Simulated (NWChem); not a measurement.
**B3LYP/6-31G(d) (spherical functions) run of C3H4O (cyclopropanone)**

Wanted: energy and gradient of C3H4O (cyclopropanone). 

The results are computed with NWChem 7.3.0.

**What was measured.**

From NIST CCCBDB, for the gas: dipole moment 2.67 D.

The runs below are set against these values where they give the same quantity.

## (1) The molecule

The species is C3H4O (8 atoms), meant as a singlet with charge 0. As SMILES, `O=C1CC1`. The coordinates come from a PBE0-D4/def2-TZVP relaxation.

Bond lengths: O1–C2 1.191 Å, C2–C3 1.461 Å, C2–C4 1.461 Å, C3–C4 1.559 Å, C3–H5 1.085 Å, C3–H6 1.085 Å, C4–H7 1.085 Å, C4–H8 1.085 Å. Some angles: O1–C2–C3 147.8°, O1–C2–C4 147.8°, C3–C2–C4 64.5°, C2–C3–C4 57.8°, C2–C4–C3 57.8°, C2–C3–H5 118.8°, C2–C3–H6 118.8°, C4–C3–H5 117.6°, C4–C3–H6 117.6°, C2–C4–H7 118.8°.

## (2) Energy and gradient at B3LYP/6-31G(d) (spherical functions)

c3h4o.xyz

```xyz
8

O     -1.866360     0.508710     0.864370
C     -0.817550     0.222830     0.378650
C      0.531030     0.648400     0.010540
C      0.011210    -0.796200    -0.261680
H      0.656030     1.307070    -0.842670
H      1.269970     0.777560     0.794590
H     -0.199200    -1.069440    -1.290510
H      0.414850    -1.598930     0.346710
```

c3h4o.nw

```
start c3h4o
memory total 2200 mb
charge 0
geometry noautosym nocenter noautoz
 load c3h4o.xyz
end
basis "ao basis" spherical bse
 * library 6-31G*
end
dft
 xc b3lyp
 grid xfine
 convergence energy 1e-08
 maxiter 100
 mulliken
 noprint "final vectors analysis"
end
task dft gradient
```

On the command line:

```sh
$ nwchem c3h4o.nw > c3h4o.out
```

What it wrote:

```text
Northwest Computational Chemistry Package (NWChem) 7.3.0
             --------------------------------------------------------

           Job information
           ---------------

    nwchem branch   = 7.3.0
    use scalapack   = T
    input           = c3h4o.nw
    prefix          = c3h4o.
    data base       = ./c3h4o.db
    status          = startup
    nproc           =        1

           Memory information
           ------------------

    heap     =     72089596 doubles =      550.0 Mbytes
    stack    =     72089601 doubles =      550.0 Mbytes
    global   =    144179200 doubles =     1100.0 Mbytes (distinct from heap & stack)
    total    =    288358397 doubles =     2200.0 Mbytes
    verify   = yes
    hardfail = no

           Directory information
           ---------------------

  0 permanent = .
  0 scratch   = .

                                NWChem Input Module
                                -------------------

 Scaling coordinates for geometry "geometry" by  1.889725989
 (inverse scale =  0.529177249)

                             Geometry "geometry" -> ""
                             -------------------------

 Output coordinates in angstroms (scale by  1.889725989 to convert to a.u.)

  No.       Tag          Charge          X              Y              Z
 ---- ---------------- ---------- -------------- -------------- --------------
    1 O                    8.0000    -1.86636000     0.50871000     0.86437000
    2 C                    6.0000    -0.81755000     0.22283000     0.37865000
    3 C                    6.0000     0.53103000     0.64840000     0.01054000
    4 C                    6.0000     0.01121000    -0.79620000    -0.26168000
    5 H                    1.0000     0.65603000     1.30707000    -0.84267000
    6 H                    1.0000     1.26997000     0.77756000     0.79459000
    7 H                    1.0000    -0.19920000    -1.06944000    -1.29051000
    8 H                    1.0000     0.41485000    -1.59893000     0.34671000

      Atomic Mass
      -----------

      O                 15.994910
      C                 12.000000
      H                  1.007825

 Effective nuclear repulsion energy (a.u.)     109.3227232466

            Nuclear Dipole moment (a.u.)
            ----------------------------
        X                 Y               Z
 ---------------- ---------------- ----------------
   -27.2897030764     7.4381882582    12.6387519733

            XYZ format geometry
            -------------------
     8
 geometry
 O                    -1.86636000     0.50871000     0.86437000
 C                    -0.81755000     0.22283000     0.37865000
 C                     0.53103000     0.64840000     0.01054000
 C                     0.01121000    -0.79620000    -0.26168000
 H                     0.65603000     1.30707000    -0.84267000
 H                     1.26997000     0.77756000     0.79459000
 H                    -0.19920000    -1.06944000    -1.29051000
 H                     0.41485000    -1.59893000     0.34671000

 ==============================================================================
                                internuclear distances
 ------------------------------------------------------------------------------
       center one      |      center two      | atomic units |  angstroms
 ------------------------------------------------------------------------------
    2 C                |   1 O                |     2.25001  |     1.19065
    3 C                |   2 C                |     2.76138  |     1.46126
    4 C                |   2 C                |     2.76139  |     1.46126
    4 C                |   3 C                |     2.94651  |     1.55923
    5 H                |   3 C                |     2.05054  |     1.08510
    6 H                |   3 C                |     2.05055  |     1.08510
    7 H                |   4 C                |     2.05053  |     1.08509
    8 H                |   4 C                |     2.05054  |     1.08510
 ------------------------------------------------------------------------------
                         number of included internuclear distances:          8
 ==============================================================================

 ==============================================================================
                                 internuclear angles
 ------------------------------------------------------------------------------
        center 1       |       center 2       |       center 3       |  degrees
 ------------------------------------------------------------------------------
    1 O                |   2 C                |   3 C                |   147.76
    1 O                |   2 C                |   4 C                |   147.76
    3 C                |   2 C                |   4 C                |    64.49
    3 C                |   2 C                |   4 C                |    64.49
    2 C                |   3 C                |   5 H                |   118.76
    2 C                |   3 C                |   6 H                |   118.76
    4 C                |   3 C                |   5 H                |   117.61
    4 C                |   3 C                |   6 H                |   117.61
    5 H                |   3 C                |   6 H                |   114.67
    4 C                |   2 C                |   3 C                |    64.49
    2 C                |   4 C                |   7 H                |   118.76
    2 C                |   4 C                |   8 H                |   118.76
    3 C                |   4 C                |   7 H                |   117.61
    3 C                |   4 C                |   8 H                |   117.61
    7 H                |   4 C                |   8 H                |   114.67
 ------------------------------------------------------------------------------
                            number of included internuclear angles:         15
 ==============================================================================

 Summary of "ao basis" -> "" (spherical)
 ------------------------------------------------------------------------------
       Tag                 Description            Shells   Functions and Types
 ---------------- ------------------------------  ------  ---------------------
 *                           6-31G*                   on all atoms

                                 NWChem DFT Module
                                 -----------------

                      Basis "ao basis" -> "ao basis" (spherical)
                      -----
  [basis functions not shown]

 Summary of "ao basis" -> "ao basis" (spherical)
 ------------------------------------------------------------------------------
       Tag                 Description            Shells   Functions and Types
 ---------------- ------------------------------  ------  ---------------------
 O                           6-31G*                  6       14   3s2p1d
 C                           6-31G*                  6       14   3s2p1d
 H                           6-31G*                  2        2   2s

 Summary of "ao basis" -> "ao basis" (spherical)
 ------------------------------------------------------------------------------
       Tag                 Description            Shells   Functions and Types
 ---------------- ------------------------------  ------  ---------------------
 O                           6-31G*                  6       14   3s2p1d
 C                           6-31G*                  6       14   3s2p1d
 H                           6-31G*                  2        2   2s

  Caching 1-el integrals
  itol2e modified to match energy
  convergence criterion.
  tol_rho modified to match energy
  convergence criterion.

            General Information
            -------------------
          SCF calculation type: DFT
          Wavefunction type:  closed shell.
          No. of atoms     :     8
          No. of electrons :    30
           Alpha electrons :    15
            Beta electrons :    15
          Charge           :     0
          Spin multiplicity:     1
          Use of symmetry is: off; symmetry adaption is: off
          Maximum number of iterations: 100
          AO basis - number of functions:    64
                     number of shells:    32
          Convergence on energy requested:  1.00D-08
          Convergence on density requested:  1.00D-05
          Convergence on gradient requested:  5.00D-04

              XC Information
              --------------
                         B3LYP Method XC Potential
                     Hartree-Fock (Exact) Exchange  0.200
                        Slater Exchange Functional  0.800 local
                    Becke 1988 Exchange Functional  0.720 non-local
              Lee-Yang-Parr Correlation Functional  0.810
                  VWN I RPA Correlation Functional  0.190 local

             Grid Information
             ----------------
          Grid used for XC integration:  xfine
          Radial quadrature: Mura-Knowles
          Angular quadrature: Lebedev.
          Tag              B.-S. Rad. Rad. Pts. Rad. Cut. Ang. Pts.
          ---              ---------- --------- --------- ---------
          O                   0.60      100           9.0      1454
          C                   0.70      100           8.0      1454
          H                   0.35      100           9.0      1202
          Grid pruning is: on
          Number of quadrature shells:   800
          Spatial weights used:  Erf1

          Convergence Information
          -----------------------
          Convergence aids based upon iterative change in
          total energy or number of iterations.
          Levelshifting, if invoked, occurs when the
          HOMO/LUMO gap drops below (HL_TOL):  1.00D-02
          DIIS, if invoked, will attempt to extrapolate
          using up to (NFOCK): 10 stored Fock matrices.

                    Damping( 0%)  Levelshifting(0.5)       DIIS
                  --------------- ------------------- ---------------
          dE  on:    start            ASAP                start
          dE off:    2 iters        100 iters           100 iters

      Screening Tolerance Information
      -------------------------------
          Density screening/tol_rho:  1.00D-11
          AO Gaussian exp screening on grid/accAOfunc:  18
          CD Gaussian exp screening on grid/accCDfunc:  20
          XC Gaussian exp screening on grid/accXCfunc:  20
          Schwarz screening/accCoul:  1.00D-09

      Superposition of Atomic Density Guess
      -------------------------------------

 Sum of atomic energies:        -189.72804476

      Non-variational initial energy
      ------------------------------

 Total energy =    -192.135198
 1-e energy   =    -472.937592
 2-e energy   =     171.479671
 HOMO         =      -0.265097
 LUMO         =      -0.011754

   Time after variat. SCF:      0.1

     ---------------------------------------------
      Total Density - Mulliken Population Analysis
     ---------------------------------------------

    Atom       Charge   Shell Charges
 -----------   ------   -------------------------------------------------------
    1 O    8     8.80   2.00  0.95  3.08  0.93  1.81  0.02
    2 C    6     5.15   2.00  0.69  1.53  0.43  0.40  0.10
    3 C    6     6.55   2.00  0.72  2.01  0.65  1.13  0.03
    4 C    6     6.55   2.00  0.72  2.01  0.65  1.13  0.03
    5 H    1     0.74   0.45  0.29
    6 H    1     0.74   0.45  0.29
    7 H    1     0.74   0.45  0.29
    8 H    1     0.74   0.45  0.29
   Time prior to 1st pass:      0.1

 Grid_pts file          = ./c3h4o.gridpts.0
 Record size in doubles =  12289        No. of grid_pts per rec  =   3070
 Max. records in memory =    418        Max. recs in file   = *********

           Memory utilization after 1st SCF pass:
           Heap Space remaining (MW):       33.40            33395452
          Stack Space remaining (MW):       72.09            72089044

   convergence    iter        energy       DeltaE   RMS-Dens  Diis-err    time
 ---------------- ----- ----------------- --------- --------- ---------  ------
 d= 0,ls=0.0,diis     1   -191.7724476777 -3.01D+02  2.60D-02  8.27D-01     2.1
 d= 0,ls=0.0,diis     2   -191.5080626037  2.64D-01  1.84D-02  3.69D+00     3.8
 d= 0,ls=0.0,diis     3   -191.8740083519 -3.66D-01  2.06D-03  2.67D-02     5.5
 d= 0,ls=0.0,diis     4   -191.8758410814 -1.83D-03  1.13D-03  7.08D-03     7.2
 d= 0,ls=0.0,diis     5   -191.8766562977 -8.15D-04  2.09D-04  2.25D-04     9.2
  Resetting Diis
 d= 0,ls=0.0,diis     6   -191.8766868388 -3.05D-05  3.63D-05  7.99D-06    11.1
 d= 0,ls=0.0,diis     7   -191.8766877066 -8.68D-07  3.14D-05  1.25D-06    13.0
 d= 0,ls=0.0,diis     8   -191.8766875707  1.36D-07  1.72D-05  2.78D-06    14.9
 d= 0,ls=0.0,diis     9   -191.8766878278 -2.57D-07  3.69D-06  1.73D-07    16.6
 d= 0,ls=0.0,diis    10   -191.8766878460 -1.82D-08  4.03D-07  5.29D-10    18.4
 d= 0,ls=0.0,diis    11   -191.8766878460 -6.10D-11  2.30D-07  2.06D-10    20.5

         Total DFT energy =     -191.876687846015
      One electron energy =     -475.721440233159
           Coulomb energy =      200.893464518845
    Exchange-Corr. energy =      -26.371435378293
 Nuclear repulsion energy =      109.322723246592

 Numeric. integr. density =       29.999999996459

     Total iterative time =     20.4s

     ---------------------------------------------
      Total Density - Mulliken Population Analysis
     ---------------------------------------------

    Atom       Charge   Shell Charges
 -----------   ------   -------------------------------------------------------
    1 O    8     8.34   2.00  0.93  2.86  0.92  1.60  0.03
    2 C    6     5.62   2.00  0.69  1.99  0.37  0.48  0.10
    3 C    6     6.39   2.00  0.67  2.14  0.60  0.95  0.04
    4 C    6     6.39   2.00  0.67  2.14  0.60  0.95  0.04
    5 H    1     0.82   0.52  0.29
    6 H    1     0.82   0.52  0.29
    7 H    1     0.82   0.52  0.29
    8 H    1     0.82   0.52  0.29

     -------------------------------------------
      Total Density - Lowdin Population Analysis
     -------------------------------------------

    Atom       Charge   Shell Charges
 -----------   ------   -------------------------------------------------------
    1 O    8     8.15   1.99  0.85  2.71  0.70  1.83  0.06
    2 C    6     5.88   1.98  0.50  1.76  0.35  1.04  0.25
    3 C    6     6.29   1.99  0.53  1.94  0.42  1.34  0.08
    4 C    6     6.29   1.99  0.53  1.94  0.42  1.34  0.08
    5 H    1     0.85   0.49  0.36
    6 H    1     0.85   0.49  0.36
    7 H    1     0.85   0.49  0.36
    8 H    1     0.85   0.49  0.36

 center of mass
 --------------
 x =  -1.04552703 y =   0.28497305 z =   0.48421809

 moments of inertia (a.u.)
 ------------------
         129.060386480851          25.952525813605          73.848142663911
          25.952525813605         236.442712764916         -31.453312955592
          73.848142663911         -31.453312955592         265.749392000707

     Multipole analysis of the density
     ---------------------------------

     L   x y z        total         alpha         beta         nuclear
     -   - - -        -----         -----         ----         -------
     0   0 0 0     -0.000000    -15.000000    -15.000000     30.000000

     1   1 0 0      0.941141     14.115422     14.115422    -27.289703
     1   0 1 0     -0.256530     -3.847359     -3.847359      7.438188
     1   0 0 1     -0.435866     -6.537309     -6.537309     12.638752

     2   2 0 0    -21.212788    -74.572042    -74.572042    127.931296
     2   1 1 0      1.138950      9.999759      9.999759    -18.860569
     2   1 0 1      2.455507     26.028838     26.028838    -49.602169
     2   0 2 0    -17.008183    -34.765089    -34.765089     52.521995
     2   0 1 1     -0.867293    -10.534812    -10.534812     20.202332
     2   0 0 2    -16.848200    -26.950699    -26.950699     37.053199

            General Information
            -------------------
          SCF calculation type: DFT
          Wavefunction type:  closed shell.
          No. of atoms     :     8
          No. of electrons :    30
           Alpha electrons :    15
            Beta electrons :    15
          Charge           :     0
          Spin multiplicity:     1
          Use of symmetry is: off; symmetry adaption is: off
          Maximum number of iterations: 100
          AO basis - number of functions:    64
                     number of shells:    32
          Convergence on energy requested:  1.00D-08
          Convergence on density requested:  1.00D-05
          Convergence on gradient requested:  5.00D-04

              XC Information
              --------------
                         B3LYP Method XC Potential
                     Hartree-Fock (Exact) Exchange  0.200
                        Slater Exchange Functional  0.800 local
                    Becke 1988 Exchange Functional  0.720 non-local
              Lee-Yang-Parr Correlation Functional  0.810
                  VWN I RPA Correlation Functional  0.190 local

             Grid Information
             ----------------
          Grid used for XC integration:  xfine
          Radial quadrature: Mura-Knowles
          Angular quadrature: Lebedev.
          Tag              B.-S. Rad. Rad. Pts. Rad. Cut. Ang. Pts.
          ---              ---------- --------- --------- ---------
          O                   0.60      100           9.0      1454
          C                   0.70      100           8.0      1454
          H                   0.35      100           9.0      1202
          Grid pruning is: on
          Number of quadrature shells:   800
          Spatial weights used:  Erf1

          Convergence Information
          -----------------------
          Convergence aids based upon iterative change in
          total energy or number of iterations.
          Levelshifting, if invoked, occurs when the
          HOMO/LUMO gap drops below (HL_TOL):  1.00D-02
          DIIS, if invoked, will attempt to extrapolate
          using up to (NFOCK): 10 stored Fock matrices.

                    Damping( 0%)  Levelshifting(0.5)       DIIS
                  --------------- ------------------- ---------------
          dE  on:    start            ASAP                start
          dE off:    2 iters        100 iters           100 iters

      Screening Tolerance Information
      -------------------------------
          Density screening/tol_rho:  1.00D-11
          AO Gaussian exp screening on grid/accAOfunc:  18
          CD Gaussian exp screening on grid/accCDfunc:  20
          XC Gaussian exp screening on grid/accXCfunc:  20
          Schwarz screening/accCoul:  1.00D-09

                            NWChem DFT Gradient Module
                            --------------------------

  charge          =   0.00
  wavefunction    = closed shell

                         DFT ENERGY GRADIENTS

    atom               coordinates                        gradient
                 x          y          z           x          y          z
   1 O      -3.526909   0.961323   1.633422    0.021225  -0.005784  -0.009830
   2 C      -1.544945   0.421088   0.715545   -0.008578   0.002337   0.003973
   3 C       1.003501   1.225298   0.019918   -0.006129  -0.004379   0.000876
   4 C       0.021184  -1.504600  -0.494503   -0.002161   0.006636   0.002954
   5 H       1.239717   2.470004  -1.592415   -0.001156  -0.001942   0.001677
   6 H       2.399895   1.469375   1.501557   -0.002283  -0.000971  -0.001326
   7 H      -0.376433  -2.020949  -2.438710    0.000105   0.001567   0.002343
   8 H       0.783953  -3.021540   0.655187   -0.001022   0.002536  -0.000668

                 ----------------------------------------
                 |  Time  |  1-e(secs)   |  2-e(secs)   |
                 ----------------------------------------
                 |  CPU   |       0.00   |       0.81   |
                 ----------------------------------------
                 |  WALL  |       0.00   |       0.81   |
                 ----------------------------------------

 Task  times  cpu:       24.1s     wall:       24.1s
 Total times  cpu:       24.1s     wall:       24.1s
```

It took 25 s on 1 thread of Intel Xeon 6975P-C (Granite Rapids), shared host; peak memory 0.14 GiB.

## (3) What came out

Level: B3LYP/6-31G* (spherical functions).

| quantity | value |
| --- | --- |
| total energy | -191.87669 Eh |
| dipole moment | 2.72 D |
| largest force on an atom | 1.239 eV/Å |

The largest force is 1.24 eV/Å: the shape isn't a stationary point for this species at this level. The measured dipole moment is 2.67 D (NIST CCCBDB); the computed value is 0.05 D (1.7 %) too high.
